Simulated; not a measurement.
According to PBE (plane waves, PAW), MgTe in the zinc blende structure (F-43m) relaxes to a = 6.509 Å. Mg has 4 nearest neighbours from 2.82 Å (tetrahedral); Te has 4 nearest neighbours from 2.82 Å (tetrahedral). Its formation energy from the elements is -0.88 eV/atom, with no fitted shifts.

The Kohn–Sham gap is 2.33 eV (direct). The valence maximum lies at Γ and the conduction minimum at Γ. Gap from PBE with spin–orbit coupling: 2.07 eV. The electron mass is 0.17 mₑ (isotropic).

The bulk modulus is 339 kbar.

Measured, for comparison: gap (eV) 3.67 [0 K or low temperature; 2 K; as given in arXiv:1206.3780] against 2.33 (2.07 with spin–orbit coupling). The calculation is for a static lattice.

The PBE relaxation kept the symmetry of its start. The references are the lowest solids computed at this level, not always the standard phases. Scalar-relativistic: spin–orbit coupling is off unless named, which matters more the heavier the elements.

Potentials: the later of the program's two PAW sets.
